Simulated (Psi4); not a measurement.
# C6H6 (SMILES C=C1C=CC=C1): HSE06/def2-SVP

What is the vertical ionisation energy of C6H6 at HSE06/def2-SVP? 

The calculation is run with Psi4 1.11.

3 further runs of the same task are left out: 2 that didn't finish, 1 set aside as unsound or not needed.

**What was measured.**

NIST CCCBDB quotes, for the gas: dipole moment 0.42 D.

How close the calculation comes is told below.

### Step 1. The system as given

The species is C6H6 (12 atoms), meant as a singlet with charge 0. As SMILES, `C=C1C=CC=C1`. Geometry: relaxed at PBE0-D4/def2-TZVP.

Bond lengths: C1–C2 1.336 Å, C2–C3 1.465 Å, C3–C4 1.346 Å, C4–C5 1.466 Å, C2–C6 1.465 Å, C5–C6 1.346 Å, C1–H7 1.084 Å, C1–H8 1.084 Å, C3–H9 1.081 Å, C4–H10 1.082 Å, C5–H11 1.082 Å, C6–H12 1.081 Å. Some angles: C1–C2–C3 126.8°, C1–C2–C6 126.8°, C3–C2–C6 106.3°, C2–C3–C4 107.8°, C3–C4–C5 109.0°, C4–C5–C6 109.0°, C2–C6–C5 107.8°, C2–C1–H7 121.3°, C2–C1–H8 121.3°, C2–C3–H9 124.6°.

### Step 2. A single-point energy at HSE06/def2-SVP

Input file job.json:

```json
{
  "schema_name": "qcschema_input",
  "schema_version": 1,
  "molecule": {
    "schema_name": "qcschema_molecule",
    "schema_version": 2,
    "symbols": ["C", "C", "C", "C", "C", "C", "H", "H", "H", "H", "H", "H"],
    "geometry": [-1.54598494, -3.01902646, 1.7132257, -0.51003708, -1.01629471, 0.57731133, 1.23380219, 0.81333812, 1.7056668, 1.82320777, 2.52750869, -0.07880158, 0.49416338, 1.88481284, -2.4239517, -0.89119484, -0.21429494, -2.04411675, -2.82211699, -4.2704031, 0.71148189, -1.1440402, -3.45857675, 3.67381656, 1.89426147, 0.74568593, 3.63658895, 3.07061598, 4.13150823, 0.14475302, 0.62965674, 2.95099632, -4.16287768, -2.08701353, -1.17956705, -3.38884586],
    "molecular_charge": 0,
    "molecular_multiplicity": 1,
    "fix_symmetry": "c1"
  },
  "driver": "energy",
  "model": {
    "method": "hse06",
    "basis": "def2-SVP"
  },
  "keywords": {
    "puream": true,
    "e_convergence": 1e-09,
    "d_convergence": 1e-08,
    "scf_type": "pk",
    "dft_radial_points": 99,
    "dft_spherical_points": 590
  }
}
```

Command:

```bash
psi4 --qcschema job.json -n 1 --memory 1600MB
```

stdout:

```text
[...]
  Running in c1 symmetry.
[...]
  Nuclear repulsion =  201.663546934606927
[...]
  Multiplicity = 1
[...]
  Nalpha       = 21
  Nbeta        = 21
[...]
    Number of basis functions: 114
[...]
   @RKS iter   1:  -231.39316600456041    3.18222e-02   6.75749e-03 ADIIS/DIIS
[...]
   @RKS iter  12:  -231.76178798548756    3.08944e-11   8.70090e-09 DIIS
[...]
    Orbital Energies [Eh]
    ---------------------
    Doubly Occupied:
       1A    -10.239456     2A    -10.231158     3A    -10.217644
       4A    -10.217492     5A    -10.211092     6A    -10.211079
       7A     -0.872340     8A     -0.759876     9A     -0.707023
      10A     -0.629835    11A     -0.540914    12A     -0.528435
      13A     -0.503138    14A     -0.438609    15A     -0.397814
      16A     -0.393315    17A     -0.373441    18A     -0.365674
      19A     -0.343094    20A     -0.259411    21A     -0.217935
[...]
  @RKS Final Energy:  -231.76178798548756
   => Energetics <=
    Nuclear Repulsion Energy =            201.6635469346069272
    One-Electron Energy =                -710.1734918448634062
    Two-Electron Energy =                 303.5643793414191123
    DFT Exchange-Correlation Energy =     -26.8162224166502057
    Empirical Dispersion Energy =           0.0000000000000000
    VV10 Nonlocal Energy =                  0.0000000000000000
    Total Energy =                       -231.7617879854875582
[...]
 Multipole Moments:
 ------------------------------------------------------------------------------------
     Multipole            Electronic (a.u.)      Nuclear  (a.u.)        Total (a.u.)
 ------------------------------------------------------------------------------------
 L = 1.  Multiply by 2.5417464519 to convert [e a0] to [Debye]
 Dipole X            :          0.3802416           -0.4862972           -0.1060556
 Dipole Y            :          0.7359297           -0.9411144           -0.2051847
 Dipole Z            :         -0.4171263            0.5334308            0.1163045
 Magnitude           :                                                    0.2586026
[...]
```

The result, in JSON:

```text
{
 "driver": "energy",
 "model": {
  "method": "hse06",
  "basis": "def2-SVP"
 },
 "success": true,
 "return_result": -231.76178798548756,
 "properties": {
  "calcinfo_nbasis": 114,
  "calcinfo_nmo": 114,
  "calcinfo_nalpha": 21,
  "calcinfo_nbeta": 21,
  "calcinfo_natom": 12,
  "nuclear_repulsion_energy": 201.66354693460693,
  "return_energy": -231.76178798548756,
  "scf_one_electron_energy": -710.1734918448634,
  "scf_two_electron_energy": 303.5643793414191,
  "scf_xc_energy": -26.816222416650206,
  "scf_dipole_moment": [-0.10605563396100592, -0.20518472336150695, 0.11630450298373218],
  "scf_total_energy": -231.76178798548756,
  "scf_iterations": 12
 }
}
```

It took 82 s on 1 thread of AMD EPYC 7R43 (Zen 3), shared host; peak memory 0.85 GiB.

### Step 3. The doublet cation

Input file calc.inp:

```
memory 1600 mb

molecule geom {
  1 2
  C     -0.818100    -1.597600     0.906600
  C     -0.269900    -0.537800     0.305500
  C      0.652900     0.430400     0.902600
  C      0.964800     1.337500    -0.041700
  C      0.261500     0.997400    -1.282700
  C     -0.471600    -0.113400    -1.081700
  H     -1.493400    -2.259800     0.376500
  H     -0.605400    -1.830200     1.944100
  H      1.002400     0.394600     1.924400
  H      1.624900     2.186300     0.076600
  H      0.333200     1.561600    -2.202900
  H     -1.104400    -0.624200    -1.793300
  symmetry c1
  no_reorient
  no_com
}

set reference uks
set puream true
set e_convergence 1e-09
set d_convergence 1e-08
set scf_type pk
set dft_radial_points 99
set dft_spherical_points 590
set maxiter 200

e_tot, wfn = energy('hse06/def2-SVP', return_wfn=True)
oeprop(wfn, 'LOWDIN_CHARGES', 'MULLIKEN_CHARGES', 'DIPOLE', title='HSE06')
```

Command:

```bash
psi4 -n 1 calc.inp calc.out
```

calc.out (excerpt; [...] marks lines left out):

```text
[...]
  Running in c1 symmetry.
[...]
  Nuclear repulsion =  201.663546874712381
[...]
  Multiplicity = 2
[...]
  Nalpha       = 21
  Nbeta        = 20
[...]
    Number of basis functions: 114
[...]
   @UKS iter   1:  -231.26290159248120    1.62087e-01   4.93736e-03 DIIS/ADIIS
[...]
   @UKS iter  17:  -231.45603231931247   -6.25278e-12   3.72766e-09 DIIS
[...]
   @S^2 Observed:                7.627694230E-01
[...]
  @UKS Final Energy:  -231.45603231931247
   => Energetics <=
    Nuclear Repulsion Energy =            201.6635468747123809
    One-Electron Energy =                -700.4278376519646372
    Two-Electron Energy =                 293.8814057778798770
    DFT Exchange-Correlation Energy =     -26.5731473199400625
    Empirical Dispersion Energy =           0.0000000000000000
    VV10 Nonlocal Energy =                  0.0000000000000000
    Total Energy =                       -231.4560323193124418
[...]
 Multipole Moments:
 ------------------------------------------------------------------------------------
     Multipole            Electronic (a.u.)      Nuclear  (a.u.)        Total (a.u.)
 ------------------------------------------------------------------------------------
 L = 1.  Multiply by 2.5417464519 to convert [e a0] to [Debye]
 Dipole X            :         -3.1052794            3.1651023            0.0598229
 Dipole Y            :         -4.6926049            4.7759048            0.0833000
 Dipole Z            :          2.6422265           -2.6890803           -0.0468538
 Magnitude           :                                                    0.1127517
[...]
  Mulliken Charges: (a.u.)
   Center  Symbol    Alpha    Beta     Spin     Total
       1     C     2.93968  2.97701 -0.03734  0.08331
       2     C     3.04178  3.13566 -0.09387 -0.17744
       3     C     3.16951  2.65862  0.51089  0.17187
       4     C     3.02182  2.94029  0.08153  0.03789
       5     C     3.02186  2.94025  0.08161  0.03789
       6     C     3.16947  2.65872  0.51076  0.17181
       7     H     0.44245  0.44168  0.00078  0.11587
       8     H     0.44243  0.44165  0.00078  0.11592
       9     H     0.43467  0.45624 -0.02157  0.10909
      10     H     0.44085  0.44684 -0.00599  0.11231
      11     H     0.44084  0.44684 -0.00600  0.11233
[...]
```

Wall time 2.5 min (1 thread of AMD EPYC 7R43 (Zen 3), shared host); peak memory 0.85 GiB.

### Step 4. Results

Level: HSE06/def2-SVP.

| quantity | value |
| --- | --- |
| singlet C6H6: total energy | -231.76179 Eh |
| singlet C6H6: dipole moment | 0.66 D |
| singlet C6H6: HOMO energy | -5.93 eV |
| singlet C6H6: LUMO energy | -2.19 eV |
| singlet C6H6: HOMO–LUMO gap | 3.74 eV |
| doublet cation: total energy | -231.45603 Eh |
| doublet cation: HOMO energy (highest over α and β) | -12.87 eV |
| doublet cation: LUMO energy (lowest over α and β) | -10.68 eV |
| doublet cation: ⟨S²⟩ | 0.763 |
| vertical ionisation energy (to the doublet cation) | 8.320 eV |

In words: Removing an electron at fixed nuclei costs 8.32 eV (192 kcal/mol). The negative HOMO energy of the first species, 5.93 eV, lies 2.39 eV below that difference. At HSE06/def2-SVP: Experiment gives 0.42 D for the dipole moment (NIST CCCBDB), so the computed value is 0.24 D (57 %) too high. Mulliken charges (doublet cation) run from -0.18 on C2 to +0.17 on C3; they depend strongly on the basis.
